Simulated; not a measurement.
Task: GaSe in space group P6_3/mmc (No. 194; Ga on 4f, Se on 4f) is relaxed with r²SCAN in a plane-wave PAW code. What lattice parameters of the conventional cell result?

Result: a = 3.772 Å, c = 16.693 Å.

Task: Give the free coordinates with the occupied sites.

Result: In one choice of origin and axes:

```json
[
 {"atom": "Ga", "site": "4f", "symmetry": "3m.", "x": "0.3333", "y": "0.6667", "z": "0.1769"},
 {"atom": "Se", "site": "4f", "symmetry": "3m.", "x": "0.6667", "y": "0.3333", "z": "0.1079"}
]
```

Task: Is it a metal or does it have a gap at this level?

Result: A gap of 1.60 eV, direct.

Measured, for comparison: gap (eV) 2.02 [temperature not stated; as given in Sangtae Kim, Miso Lee, Changho Hong et al., Scientific Data (2020), doi:10.1038/s41597-020-00723-8] against 1.60 (no spin–orbit coupling). The calculation is for a static lattice.

The cell was relaxed with r²SCAN under the symmetry of its start. A crystal of weakly bound layers computed without a dispersion correction: the cell and the soft elastic constants depend strongly on that. Scalar-relativistic: spin–orbit coupling is off unless named, which matters more the heavier the elements.

Potentials: the later of the program's two PAW sets.
